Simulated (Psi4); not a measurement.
# C4H5N ((Z)-2-Butenenitrile) at PBE/6-31G(d) (spherical functions)

What is the vertical singlet–triplet gap of C4H5N ((Z)-2-Butenenitrile) at PBE/6-31G* (spherical functions)? 

The calculation is run with Psi4 1.11.

**What was measured.**

NIST CCCBDB quotes, for the gas: dipole moment 4.08 D.

How close the calculation comes is told below.

### Step 1. The structure to begin with

C4H5N has 10 atoms, charge 0, and is taken as a singlet. SMILES: `C/C=C\C#N`. The shape is that of a PBE0-D4/def2-TZVP optimisation.

Bond lengths: C1–C2 1.482 Å, C2–C3 1.335 Å, C3–C4 1.422 Å, C4–N5 1.153 Å, C1–H6 1.090 Å, C1–H7 1.094 Å, C1–H8 1.094 Å, C2–H9 1.087 Å, C3–H10 1.084 Å. Some angles: C1–C2–C3 125.9°, C2–C3–C4 122.8°, C3–C4–N5 179.4°, C1–C2–H9 117.0°, C3–C2–H9 117.1°, C2–C1–H6 112.1°, C2–C1–H7 110.3°, C2–C1–H8 110.3°, C2–C3–H10 121.1°, C4–C3–H10 116.1°.

### Step 2. The energy at PBE/6-31G(d) (spherical functions)

Contents of job.json:

```json
{
  "schema_name": "qcschema_input",
  "schema_version": 1,
  "molecule": {
    "schema_name": "qcschema_molecule",
    "schema_version": 2,
    "symbols": ["C", "C", "C", "C", "N", "H", "H", "H", "H", "H"],
    "geometry": [-1.65228204, -1.70719748, 0.62245689, 0.94399379, -0.70067265, 0.9273264, 1.89036863, 1.32883651, -0.23419376, 0.46472145, 2.81353764, -1.96106329, -0.67189212, 4.0316551, -3.36418493, -2.7682598, -0.58541826, -0.69698769, -1.58931636, -3.66066407, -0.05351704, -2.62428157, -1.74879035, 2.4474032, 2.18896426, -1.70714079, 2.21326613, 3.81800266, 1.93581654, 0.09949408],
    "molecular_charge": 0,
    "molecular_multiplicity": 1,
    "fix_symmetry": "c1",
    "fix_com": true,
    "fix_orientation": true
  },
  "driver": "energy",
  "model": {
    "method": "pbe",
    "basis": "6-31G*"
  },
  "keywords": {
    "reference": "rks",
    "puream": true,
    "e_convergence": 1e-09,
    "d_convergence": 1e-08,
    "scf_type": "pk",
    "dft_radial_points": 99,
    "dft_spherical_points": 590
  }
}
```

On the command line:

```sh
psi4 --qcschema job.json -n 1 --memory 2200MB
```

stdout:

```text
Psi4 1.11 release

   => Loading Basis Set <=

    Name: 6-31G*
    Role: ORBITAL
    Keyword: BASIS

         ---------------------------------------------------------
                                   SCF
                              RKS Reference
                        1 Threads,   2098 MiB Core
         ---------------------------------------------------------

  ==> Geometry <==

    Molecular point group: c1
    Full point group: C1

    Geometry (in Bohr), charge = 0, multiplicity = 1:

       Center              X                  Y                   Z               Mass
    ------------   -----------------  -----------------  -----------------  -----------------
         C           -1.652282040000    -1.707197480000     0.622456890000    12.000000000000
         C            0.943993790000    -0.700672650000     0.927326400000    12.000000000000
         C            1.890368630000     1.328836510000    -0.234193760000    12.000000000000
         C            0.464721450000     2.813537640000    -1.961063290000    12.000000000000
         N           -0.671892120000     4.031655100000    -3.364184930000    14.003074004430
         H           -2.768259800000    -0.585418260000    -0.696987690000     1.007825032230
         H           -1.589316360000    -3.660664070000    -0.053517040000     1.007825032230
         H           -2.624281570000    -1.748790350000     2.447403200000     1.007825032230
         H            2.188964260000    -1.707140790000     2.213266130000     1.007825032230
         H            3.818002660000     1.935816540000     0.099494080000     1.007825032230

  Running in c1 symmetry.

  Rotational constants: A =      0.40401  B =      0.09578  C =      0.07854 [cm^-1]
  Rotational constants: A =  12111.78034  B =   2871.30553  C =   2354.57150 [MHz]
  Nuclear repulsion =  142.540530482370741

  Charge       = 0
  Multiplicity = 1
  Electrons    = 36
  Nalpha       = 18
  Nbeta        = 18

  ==> Algorithm <==

  SCF Algorithm Type is PK.
  DIIS enabled.
  MOM disabled.
  Fractional occupation disabled.
  Guess Type is SAD.
  Energy threshold   = 1.00e-09
  Density threshold  = 1.00e-08
  Integral threshold = 1.00e-12

  ==> Primary Basis <==

  Basis Set: 6-31G*
    Blend: 6-31G*
    Number of shells: 40
    Number of basis functions: 80
    Number of Cartesian functions: 85
    Spherical Harmonics?: true
    Max angular momentum: 2

  ==> DFT Potential <==

   => LibXC <=

    Version 7.1.2

   => Composite Functional: PBE <=

    PBE GGA Exchange-Correlation Functional

    Deriv               =              1
    GGA                 =           TRUE
    Meta                =          FALSE

    Exchange Hybrid     =          FALSE
    MP2 Hybrid          =          FALSE

   => Exchange Functionals <=

    1.0000     XC_GGA_X_PBE

   => Correlation Functionals <=

    1.0000     XC_GGA_C_PBE

   => LibXC Density Thresholds  <==

    XC_GGA_C_PBE:  1.00E-12
    XC_GGA_X_PBE:  1.00E-15

   => Molecular Quadrature <=

    Radial Scheme          =       TREUTLER
    Pruning Scheme         =           NONE
    Nuclear Scheme         =       TREUTLER

    Blocking Scheme        =         OCTREE
    BS radius alpha        =              1
    Pruning alpha          =              1
    Radial Points          =             99
    Spherical Points       =            590
    Total Points           =         545686
    Total Blocks           =           3898
    Max Points             =            256
    Max Functions          =             79
    Weights Tolerance      =       1.00E-15

  ==> Integral Setup <==

  Using in-core PK algorithm.
   Calculation information:
      Number of atoms:                  10
      Number of AO shells:              40
      Number of primitives:             95
      Number of atomic orbitals:        85
      Number of basis functions:        80

      Integral cutoff                 1.00e-12
      Number of threads:                 1

  Performing in-core PK
  Using 10500840 doubles for integral storage.
  We computed 312265 shell quartets total.
  Whereas there are 336610 unique shell quartets.

  ==> DiskJK: Disk-Based J/K Matrices <==

    J tasked:                  Yes
    K tasked:                   No
    wK tasked:                  No
    Memory [MiB]:              506
    Schwarz Cutoff:          1E-12

  Cached 100.0% of DFT collocation blocks in 1.042 [GiB].

  Minimum eigenvalue in the overlap matrix is 1.5247129968E-03.
  Reciprocal condition number of the overlap matrix is 3.0445508968E-04.
    Using symmetric orthogonalization.

  ==> Pre-Iterations <==

  SCF Guess: Superposition of Atomic Densities via on-the-fly atomic UHF (no occupation information).

   -------------------------
    Irrep   Nso     Nmo
   -------------------------
     A         80      80
   -------------------------
    Total      80      80
   -------------------------

  ==> Iterations <==

                        Total Energy        Delta E     RMS |[F,P]|

   @RKS iter SAD:  -209.24510964342687   -2.09245e+02   0.00000e+00
   @RKS iter   1:  -209.47582829572175   -2.30719e-01   1.06322e-02 ADIIS/DIIS
   @RKS iter   2:  -209.10940218621576    3.66426e-01   1.46755e-02 ADIIS/DIIS
   @RKS iter   3:  -209.73617461631414   -6.26772e-01   6.59605e-03 ADIIS/DIIS
   @RKS iter   4:  -209.86382231681819   -1.27648e-01   1.51592e-03 ADIIS/DIIS
   @RKS iter   5:  -209.86991116879454   -6.08885e-03   4.93567e-04 ADIIS/DIIS
   @RKS iter   6:  -209.87042367435492   -5.12506e-04   3.34090e-04 ADIIS/DIIS
   @RKS iter   7:  -209.87084184773357   -4.18173e-04   4.50630e-05 DIIS
   @RKS iter   8:  -209.87084872014557   -6.87241e-06   1.10519e-05 DIIS
   @RKS iter   9:  -209.87084908053507   -3.60389e-07   1.99614e-06 DIIS
   @RKS iter  10:  -209.87084909070259   -1.01675e-08   8.45349e-07 DIIS
   @RKS iter  11:  -209.87084909297766   -2.27507e-09   1.68073e-07 DIIS
   @RKS iter  12:  -209.87084909305776   -8.00924e-11   5.66207e-08 DIIS
   @RKS iter  13:  -209.87084909306850   -1.07434e-11   3.49507e-09 DIIS
  Energy and wave function converged.

  ==> Post-Iterations <==

   Electrons on quadrature grid:
      Ntotal   =   35.9999955304 ; deviation = -4.470e-06

    Orbital Energies [Eh]
    ---------------------

    Doubly Occupied:

       1A    -13.991243     2A     -9.931111     3A     -9.930552
       4A     -9.924952     5A     -9.901410     6A     -0.820686
       7A     -0.752386     8A     -0.660925     9A     -0.561707
      10A     -0.462796    11A     -0.433845    12A     -0.389403
      13A     -0.356297    14A     -0.342547    15A     -0.325603
      16A     -0.297335    17A     -0.289378    18A     -0.240363

    Virtual:

      19A     -0.070445    20A      0.002417    21A      0.080820
      22A      0.083062    23A      0.097412    24A      0.120923
      25A      0.135584    26A      0.143807    27A      0.154162
      28A      0.261784    29A      0.315979    30A      0.365294
      31A      0.458938    32A      0.478930    33A      0.495077
      34A      0.551880    35A      0.558239    36A      0.571386
      37A      0.585555    38A      0.634031    39A      0.641703
      40A      0.643488    41A      0.704906    42A      0.721388
      43A      0.795480    44A      0.796827    45A      0.808088
      46A      0.819549    47A      0.837606    48A      0.880789
      49A      0.903336    50A      0.937897    51A      1.029533
      52A      1.110583    53A      1.193856    54A      1.252998
      55A      1.360620    56A      1.362942    57A      1.433957
      58A      1.475396    59A      1.478653    60A      1.571967
      61A      1.623845    62A      1.693120    63A      1.813442
      64A      1.856366    65A      1.865373    66A      1.876650
      67A      1.973501    68A      1.983226    69A      2.003556
      70A      2.130813    71A      2.211200    72A      2.216716
      73A      2.306965    74A      2.412590    75A      2.538509
      76A      2.630137    77A      2.734951    78A      2.749673
      79A      2.983274    80A      3.283681

    Final Occupation by Irrep:
              A
    DOCC [    18 ]
    NA   [    18 ]
    NB   [    18 ]

  @RKS Final Energy:  -209.87084909306850

   => Energetics <=

    Nuclear Repulsion Energy =            142.5405304823707411
    One-Electron Energy =                -564.0234454948501934
    Two-Electron Energy =                 241.7634295814398229
    DFT Exchange-Correlation Energy =     -30.1513636620288636
    Empirical Dispersion Energy =           0.0000000000000000
    VV10 Nonlocal Energy =                  0.0000000000000000
    Total Energy =                       -209.8708490930685002

Computation Completed

Properties will be evaluated at   0.000000,   0.000000,   0.000000 [a0]

Properties computed using the SCF density matrix

 Multipole Moments:

 ------------------------------------------------------------------------------------
     Multipole            Electronic (a.u.)      Nuclear  (a.u.)        Total (a.u.)
 ------------------------------------------------------------------------------------

 L = 1.  Multiply by 2.5417464519 to convert [e a0] to [Debye]
 Dipole X            :         -3.7205686            4.2026753            0.4821067
 Dipole Y            :        -33.9587396           32.8624129           -1.0963267
 Dipole Z            :         24.4512328          -23.4124784            1.0387545
 Magnitude           :                                                    1.5853611

 ------------------------------------------------------------------------------------

	total time  =         11 seconds =       0.18 minutes

    Psi4 run time: 0:00:11.56
```

The result, in JSON:

```text
{
 "driver": "energy",
 "model": {
  "method": "pbe",
  "basis": "6-31G*"
 },
 "success": true,
 "return_result": -209.8708490930685,
 "properties": {
  "calcinfo_nbasis": 80,
  "calcinfo_nmo": 80,
  "calcinfo_nalpha": 18,
  "calcinfo_nbeta": 18,
  "calcinfo_natom": 10,
  "nuclear_repulsion_energy": 142.54053048237074,
  "return_energy": -209.8708490930685,
  "scf_one_electron_energy": -564.0234454948502,
  "scf_two_electron_energy": 241.76342958143982,
  "scf_xc_energy": -30.151363662028864,
  "scf_dipole_moment": [0.48210670771272435, -1.0963266919708374, 1.0387544591352906],
  "scf_total_energy": -209.8708490930685,
  "scf_iterations": 13
 }
}
```

It took 13 s on 1 thread of AMD EPYC 9R45 (Zen 5), shared host; peak memory 1.4 GiB.

(Continued in part 2 of 2.)
